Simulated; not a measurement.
# AlSiH2 (doublet): PBE, BLYP, r2SCAN, B97M-V, PBE0, B3LYP, wB97M-V, B2PLYP over vertical spin and charge gaps, def2-QZVPP, part 2 of 3

Gaussian basis; def2-QZVPP, all electrons in the functionals, frozen cores in the correlation of double hybrids and RPA. The steps go on from the part before.

## 14. B97M-V, charge 0, doublet

Contents of in.yaml:

```yaml
crystal:
  periodic: [false, false, false]
  atoms:
    - {symbol: Si, position_ang: [-0.056321, 0.000000, 1.156776]}
    - {symbol: Al, position_ang: [0.030473, 0.000000, -1.350744]}
    - {symbol: H, position_ang: [0.376805, -1.189387, 1.962674]}
    - {symbol: H, position_ang: [0.376805, 1.189387, 1.962674]}
basis:
  gaussian: {orbitals: "def2-QZVPP.json"}
magnetization: {spin_polarized: true, initial_magnetization: 1}
hamiltonian: {xc: {name: B97M-V}}
```

On the command line:

```sh
dft run in.yaml --threads 1 --pin off --events-out ev --progress --plain --max-ram 2393MiB
```

Log (excerpt; [...] marks lines left out):

```text
Functional definition: B97M-V
  name "B97M-V"
  cite "Mardirossian & Head-Gordon, J. Chem. Phys. 142, 074111 (2015) doi:10.1063/1.4907719"
  cite "Becke, J. Chem. Phys. 107, 8554 (1997) doi:10.1063/1.475007"
  cite "Vydrov & Van Voorhis, J. Chem. Phys. 133, 244103 (2010) doi:10.1063/1.3521275"
  # Of w^i u^j: cxij and so on, Table III.
[...]
  gx(w, u) = cx00 + cx01*u + cx02*u^2 + (cx10 + cx11*u)*w
[...]
  gos(w, u) = cos00 + cos01*u + cos03*u^3 + cos10*w + cos32*w^3*u^2
[...]
      + integral(e_c_pw_mod_opposite_spin*gos(b97_w_opposite, b97_u_opposite)) + vv10(b, c)
831 factors; their error is unknown
[...]
mean field -14502.04711323 eV, -532.9404015707 hartree, gradient 2.3e-5 eV, S^2 0.768597; 5 other end points of the search recorded, 0 dependent functions left out
reference -14502.04717870 eV, -532.9404039765 hartree; 15, 14 occupied and 185, 186 virtual orbitals, 831 factors
Total energy: -14502.04717870 eV, -532.9404039765 hartree
```

Run time: 68 s. Hardware: 1 thread of Arm Neoverse V1, shared host; peak memory 0.5 GiB.

From the report: ⟨S²⟩ of the determinant 0.769 (pure doublet: 0.75).

## 15. B97M-V, charge 0, quartet

Changes to in.yaml since step 14:

```diff
@@ -9,3 +9,3 @@
   gaussian: {orbitals: "def2-QZVPP.json"}
-magnetization: {spin_polarized: true, initial_magnetization: 1}
+magnetization: {spin_polarized: true, initial_magnetization: 3}
 hamiltonian: {xc: {name: B97M-V}}
```

The command is unchanged.

Log (excerpt; [...] marks lines left out):

```text
Functional definition: B97M-V
  name "B97M-V"
  cite "Mardirossian & Head-Gordon, J. Chem. Phys. 142, 074111 (2015) doi:10.1063/1.4907719"
  cite "Becke, J. Chem. Phys. 107, 8554 (1997) doi:10.1063/1.475007"
  cite "Vydrov & Van Voorhis, J. Chem. Phys. 133, 244103 (2010) doi:10.1063/1.3521275"
  # Of w^i u^j: cxij and so on, Table III.
[...]
  gx(w, u) = cx00 + cx01*u + cx02*u^2 + (cx10 + cx11*u)*w
[...]
  gos(w, u) = cos00 + cos01*u + cos03*u^3 + cos10*w + cos32*w^3*u^2
[...]
      + integral(e_c_pw_mod_opposite_spin*gos(b97_w_opposite, b97_u_opposite)) + vv10(b, c)
831 factors; their error is unknown
[...]
mean field -14500.41869978 eV, -532.8805584800 hartree, gradient 6.1e-5 eV, S^2 3.755700; 5 other end points of the search recorded, 0 dependent functions left out
reference -14500.41877293 eV, -532.8805611683 hartree; 16, 13 occupied and 184, 187 virtual orbitals, 831 factors
Total energy: -14500.41877293 eV, -532.8805611683 hartree
```

It took 56 s on 1 thread of Arm Neoverse V1, shared host; peak memory 0.5 GiB.

From the report: ⟨S²⟩ of the determinant 3.756 (pure quartet: 3.75).

From charge 0, doublet: +157.1 kJ/mol.

## 16. B97M-V, charge 1, singlet

Changes to in.yaml since step 15:

```diff
@@ -9,3 +9,4 @@
   gaussian: {orbitals: "def2-QZVPP.json"}
-magnetization: {spin_polarized: true, initial_magnetization: 3}
+total_charge: 1
+magnetization: {spin_polarized: true, initial_magnetization: 0}
 hamiltonian: {xc: {name: B97M-V}}
```

The command is unchanged.

Log (excerpt; [...] marks lines left out):

```text
Functional definition: B97M-V
  name "B97M-V"
  cite "Mardirossian & Head-Gordon, J. Chem. Phys. 142, 074111 (2015) doi:10.1063/1.4907719"
  cite "Becke, J. Chem. Phys. 107, 8554 (1997) doi:10.1063/1.475007"
  cite "Vydrov & Van Voorhis, J. Chem. Phys. 133, 244103 (2010) doi:10.1063/1.3521275"
  # Of w^i u^j: cxij and so on, Table III.
[...]
  gx(w, u) = cx00 + cx01*u + cx02*u^2 + (cx10 + cx11*u)*w
[...]
  gos(w, u) = cos00 + cos01*u + cos03*u^3 + cos10*w + cos32*w^3*u^2
[...]
      + integral(e_c_pw_mod_opposite_spin*gos(b97_w_opposite, b97_u_opposite)) + vv10(b, c)
831 factors; their error is unknown
[...]
mean field -14494.54572843 eV, -532.6647307640 hartree, gradient 1.5e-5 eV, S^2 0.312830; 5 other end points of the search recorded, 0 dependent functions left out
reference -14494.54579801 eV, -532.6647333207 hartree; 14, 14 occupied and 186, 186 virtual orbitals, 831 factors
Total energy: -14494.54579801 eV, -532.6647333207 hartree
```

It took 1.7 min on 1 thread of Arm Neoverse V1, shared host; peak memory 0.58 GiB.

From the report: ⟨S²⟩ of the determinant 0.313 (pure singlet: 0.00).

From charge 0, doublet: +723.8 kJ/mol.

## 17. B97M-V, charge 1, triplet

Changes to in.yaml since step 16:

```diff
@@ -10,3 +10,3 @@
 total_charge: 1
-magnetization: {spin_polarized: true, initial_magnetization: 0}
+magnetization: {spin_polarized: true, initial_magnetization: 2}
 hamiltonian: {xc: {name: B97M-V}}
```

The command is unchanged.

Log (excerpt; [...] marks lines left out):

```text
Functional definition: B97M-V
  name "B97M-V"
  cite "Mardirossian & Head-Gordon, J. Chem. Phys. 142, 074111 (2015) doi:10.1063/1.4907719"
  cite "Becke, J. Chem. Phys. 107, 8554 (1997) doi:10.1063/1.475007"
  cite "Vydrov & Van Voorhis, J. Chem. Phys. 133, 244103 (2010) doi:10.1063/1.3521275"
  # Of w^i u^j: cxij and so on, Table III.
[...]
  gx(w, u) = cx00 + cx01*u + cx02*u^2 + (cx10 + cx11*u)*w
[...]
  gos(w, u) = cos00 + cos01*u + cos03*u^3 + cos10*w + cos32*w^3*u^2
[...]
      + integral(e_c_pw_mod_opposite_spin*gos(b97_w_opposite, b97_u_opposite)) + vv10(b, c)
831 factors; their error is unknown
[...]
mean field -14494.16217043 eV, -532.6506352674 hartree, gradient 7.3e-5 eV, S^2 2.006907; 3 other end points of the search recorded, 0 dependent functions left out
reference -14494.16224514 eV, -532.6506380130 hartree; 15, 13 occupied and 185, 187 virtual orbitals, 831 factors
Total energy: -14494.16224514 eV, -532.6506380130 hartree
```

Wall time 50 s (1 thread of Arm Neoverse V1, shared host); peak memory 0.5 GiB.

From the report: ⟨S²⟩ of the determinant 2.007 (pure triplet: 2.00).

From charge 0, doublet: +760.8 kJ/mol.

## 18. PBE0, charge 0, doublet

Changes to in.yaml since step 17:

```diff
@@ -9,4 +9,4 @@
   gaussian: {orbitals: "def2-QZVPP.json"}
-total_charge: 1
-magnetization: {spin_polarized: true, initial_magnetization: 2}
-hamiltonian: {xc: {name: B97M-V}}
+magnetization: {spin_polarized: true, initial_magnetization: 1}
+hamiltonian: {xc: {name: PBE0}}
+output: {orbitals: {seedname: orbitals}}
```

The command is unchanged.

Log (excerpt; [...] marks lines left out):

```text
Functional definition: PBE0
  name "PBE0"
  cite "Adamo & Barone, J. Chem. Phys. 110, 6158 (1999) doi:10.1063/1.478522"
  cite "Perdew, Burke & Ernzerhof, Phys. Rev. Lett. 77, 3865 (1996) doi:10.1103/PhysRevLett.77.3865"
  parent pbe
[...]
906 factors; their error is unknown
[...]
mean field -14499.16734054 eV, -532.8345718762 hartree, gradient 3.8e-5 eV, S^2 0.787998; 3 other end points of the search recorded, 0 dependent functions left out
reference -14499.16737496 eV, -532.8345731412 hartree; 15, 14 occupied and 185, 186 virtual orbitals, 906 factors
Total energy: -14499.16737496 eV, -532.8345731412 hartree
```

Wall time 14 s (1 thread of Arm Neoverse V1, shared host); peak memory 0.41 GiB.

From the report: ⟨S²⟩ of the determinant 0.788 (pure doublet: 0.75).

## 19. PBE0, charge 0, quartet

Changes to in.yaml since step 18:

```diff
@@ -9,3 +9,3 @@
   gaussian: {orbitals: "def2-QZVPP.json"}
-magnetization: {spin_polarized: true, initial_magnetization: 1}
+magnetization: {spin_polarized: true, initial_magnetization: 3}
 hamiltonian: {xc: {name: PBE0}}
```

Same command.

Log (excerpt; [...] marks lines left out):

```text
Functional definition: PBE0
  name "PBE0"
  cite "Adamo & Barone, J. Chem. Phys. 110, 6158 (1999) doi:10.1063/1.478522"
  cite "Perdew, Burke & Ernzerhof, Phys. Rev. Lett. 77, 3865 (1996) doi:10.1103/PhysRevLett.77.3865"
  parent pbe
[...]
906 factors; their error is unknown
[...]
mean field -14497.67661719 eV, -532.7797888035 hartree, gradient 1.7e-5 eV, S^2 3.757605; 1 other end points of the search recorded, 0 dependent functions left out
reference -14497.67665599 eV, -532.7797902293 hartree; 16, 13 occupied and 184, 187 virtual orbitals, 906 factors
Total energy: -14497.67665599 eV, -532.7797902293 hartree
```

Run time: 12 s. Hardware: 1 thread of Arm Neoverse V1, shared host; peak memory 0.41 GiB.

From the report: ⟨S²⟩ of the determinant 3.758 (pure quartet: 3.75).

From charge 0, doublet: +143.8 kJ/mol.

## 20. PBE0, charge 1, singlet

Changes to in.yaml since step 19:

```diff
@@ -9,3 +9,4 @@
   gaussian: {orbitals: "def2-QZVPP.json"}
-magnetization: {spin_polarized: true, initial_magnetization: 3}
+total_charge: 1
+magnetization: {spin_polarized: true, initial_magnetization: 0}
 hamiltonian: {xc: {name: PBE0}}
```

Launched as before.

Log (excerpt; [...] marks lines left out):

```text
Functional definition: PBE0
  name "PBE0"
  cite "Adamo & Barone, J. Chem. Phys. 110, 6158 (1999) doi:10.1063/1.478522"
  cite "Perdew, Burke & Ernzerhof, Phys. Rev. Lett. 77, 3865 (1996) doi:10.1103/PhysRevLett.77.3865"
  parent pbe
[...]
906 factors; their error is unknown
[...]
mean field -14491.69345855 eV, -532.5599117791 hartree, gradient 2.6e-5 eV, S^2 0.487787; 5 other end points of the search recorded, 0 dependent functions left out
reference -14491.69349478 eV, -532.5599131103 hartree; 14, 14 occupied and 186, 186 virtual orbitals, 906 factors
Total energy: -14491.69349478 eV, -532.5599131103 hartree
```

It took 26 s on 1 thread of Arm Neoverse V1, shared host; peak memory 0.45 GiB.

From the report: ⟨S²⟩ of the determinant 0.488 (pure singlet: 0.00).

From charge 0, doublet: +721.1 kJ/mol.

## 21. PBE0, charge 1, triplet

Changes to in.yaml since step 20:

```diff
@@ -10,3 +10,3 @@
 total_charge: 1
-magnetization: {spin_polarized: true, initial_magnetization: 0}
+magnetization: {spin_polarized: true, initial_magnetization: 2}
 hamiltonian: {xc: {name: PBE0}}
```

The command is unchanged.

Log (excerpt; [...] marks lines left out):

```text
Functional definition: PBE0
  name "PBE0"
  cite "Adamo & Barone, J. Chem. Phys. 110, 6158 (1999) doi:10.1063/1.478522"
  cite "Perdew, Burke & Ernzerhof, Phys. Rev. Lett. 77, 3865 (1996) doi:10.1103/PhysRevLett.77.3865"
  parent pbe
[...]
906 factors; their error is unknown
[...]
mean field -14491.35313233 eV, -532.5474050211 hartree, gradient 5.7e-5 eV, S^2 2.011052; 0 other end points of the search recorded, 0 dependent functions left out
reference -14491.35317127 eV, -532.5474064521 hartree; 15, 13 occupied and 185, 187 virtual orbitals, 906 factors
Total energy: -14491.35317127 eV, -532.5474064521 hartree
```

Wall time 9.5 s (1 thread of Arm Neoverse V1, shared host); peak memory 0.41 GiB.

From the report: ⟨S²⟩ of the determinant 2.011 (pure triplet: 2.00).

From charge 0, doublet: +754.0 kJ/mol.

## 22. B3LYP, charge 0, doublet

Changes to in.yaml since step 21:

```diff
@@ -9,5 +9,3 @@
   gaussian: {orbitals: "def2-QZVPP.json"}
-total_charge: 1
-magnetization: {spin_polarized: true, initial_magnetization: 2}
-hamiltonian: {xc: {name: PBE0}}
-output: {orbitals: {seedname: orbitals}}
+magnetization: {spin_polarized: true, initial_magnetization: 1}
+hamiltonian: {xc: {name: B3LYP}}
```

Launched as before.

Log (excerpt; [...] marks lines left out):

```text
Functional definition: B3LYP
  name "B3LYP"
  cite "Stephens, Devlin, Chabalowski & Frisch, J. Phys. Chem. 98, 11623 (1994) doi:10.1021/j100096a001"
  cite "Becke, Phys. Rev. A 38, 3098 (1988) doi:10.1103/PhysRevA.38.3098"
  cite "Lee, Yang & Parr, Phys. Rev. B 37, 785 (1988) doi:10.1103/PhysRevB.37.785"
  cite "Vosko, Wilk & Nusair, Can. J. Phys. 58, 1200 (1980) doi:10.1139/p80-159"
[...]
882 factors; their error is unknown
[...]
mean field -14506.94196209 eV, -533.1202839484 hartree, gradient 3.3e-5 eV, S^2 0.770085; 3 other end points of the search recorded, 0 dependent functions left out
reference -14506.94219622 eV, -533.1202925523 hartree; 15, 14 occupied and 185, 186 virtual orbitals, 882 factors
Total energy: -14506.94219622 eV, -533.1202925523 hartree
```

Wall time 13 s (1 thread of Arm Neoverse V1, shared host); peak memory 0.41 GiB.

From the report: ⟨S²⟩ of the determinant 0.770 (pure doublet: 0.75).

## 23. B3LYP, charge 0, quartet

Changes to in.yaml since step 22:

```diff
@@ -9,3 +9,3 @@
   gaussian: {orbitals: "def2-QZVPP.json"}
-magnetization: {spin_polarized: true, initial_magnetization: 1}
+magnetization: {spin_polarized: true, initial_magnetization: 3}
 hamiltonian: {xc: {name: B3LYP}}
```

The command is unchanged.

Log (excerpt; [...] marks lines left out):

```text
Functional definition: B3LYP
  name "B3LYP"
  cite "Stephens, Devlin, Chabalowski & Frisch, J. Phys. Chem. 98, 11623 (1994) doi:10.1021/j100096a001"
  cite "Becke, Phys. Rev. A 38, 3098 (1988) doi:10.1103/PhysRevA.38.3098"
  cite "Lee, Yang & Parr, Phys. Rev. B 37, 785 (1988) doi:10.1103/PhysRevB.37.785"
  cite "Vosko, Wilk & Nusair, Can. J. Phys. 58, 1200 (1980) doi:10.1139/p80-159"
[...]
882 factors; their error is unknown
[...]
mean field -14505.20808446 eV, -533.0565651208 hartree, gradient 2.1e-5 eV, S^2 3.755402; 1 other end points of the search recorded, 0 dependent functions left out
reference -14505.20831847 eV, -533.0565737205 hartree; 16, 13 occupied and 184, 187 virtual orbitals, 882 factors
Total energy: -14505.20831847 eV, -533.0565737205 hartree
```

It took 11 s on 1 thread of Arm Neoverse V1, shared host; peak memory 0.41 GiB.

From the report: ⟨S²⟩ of the determinant 3.755 (pure quartet: 3.75).

From charge 0, doublet: +167.3 kJ/mol.

## 24. B3LYP, charge 1, singlet

Changes to in.yaml since step 23:

```diff
@@ -9,3 +9,4 @@
   gaussian: {orbitals: "def2-QZVPP.json"}
-magnetization: {spin_polarized: true, initial_magnetization: 3}
+total_charge: 1
+magnetization: {spin_polarized: true, initial_magnetization: 0}
 hamiltonian: {xc: {name: B3LYP}}
```

The command is unchanged.

Log (excerpt; [...] marks lines left out):

```text
Functional definition: B3LYP
  name "B3LYP"
  cite "Stephens, Devlin, Chabalowski & Frisch, J. Phys. Chem. 98, 11623 (1994) doi:10.1021/j100096a001"
  cite "Becke, Phys. Rev. A 38, 3098 (1988) doi:10.1103/PhysRevA.38.3098"
  cite "Lee, Yang & Parr, Phys. Rev. B 37, 785 (1988) doi:10.1103/PhysRevB.37.785"
  cite "Vosko, Wilk & Nusair, Can. J. Phys. 58, 1200 (1980) doi:10.1139/p80-159"
[...]
882 factors; their error is unknown
[...]
mean field -14499.53277568 eV, -532.8480013700 hartree, gradient 1.1e-5 eV, S^2 0.274153; 3 other end points of the search recorded, 0 dependent functions left out
reference -14499.53301487 eV, -532.8480101602 hartree; 14, 14 occupied and 186, 186 virtual orbitals, 882 factors
Total energy: -14499.53301487 eV, -532.8480101602 hartree
```

Wall time 32 s (1 thread of Arm Neoverse V1, shared host); peak memory 0.49 GiB.

From the report: ⟨S²⟩ of the determinant 0.274 (pure singlet: 0.00).

From charge 0, doublet: +714.9 kJ/mol.

## 25. B3LYP, charge 1, triplet

Changes to in.yaml since step 24:

```diff
@@ -10,3 +10,3 @@
 total_charge: 1
-magnetization: {spin_polarized: true, initial_magnetization: 0}
+magnetization: {spin_polarized: true, initial_magnetization: 2}
 hamiltonian: {xc: {name: B3LYP}}
```

Launched as before.

Log (excerpt; [...] marks lines left out):

```text
Functional definition: B3LYP
  name "B3LYP"
  cite "Stephens, Devlin, Chabalowski & Frisch, J. Phys. Chem. 98, 11623 (1994) doi:10.1021/j100096a001"
  cite "Becke, Phys. Rev. A 38, 3098 (1988) doi:10.1103/PhysRevA.38.3098"
  cite "Lee, Yang & Parr, Phys. Rev. B 37, 785 (1988) doi:10.1103/PhysRevB.37.785"
  cite "Vosko, Wilk & Nusair, Can. J. Phys. 58, 1200 (1980) doi:10.1139/p80-159"
[...]
882 factors; their error is unknown
[...]
mean field -14499.03190326 eV, -532.8295946480 hartree, gradient 6.3e-5 eV, S^2 2.007528; 0 other end points of the search recorded, 0 dependent functions left out
reference -14499.03214510 eV, -532.8296035353 hartree; 15, 13 occupied and 185, 187 virtual orbitals, 882 factors
Total energy: -14499.03214510 eV, -532.8296035353 hartree
```

Wall time 11 s (1 thread of Arm Neoverse V1, shared host); peak memory 0.4 GiB.

From the report: ⟨S²⟩ of the determinant 2.008 (pure triplet: 2.00).

From charge 0, doublet: +763.2 kJ/mol.

(Part 2 of 3 ends here.)
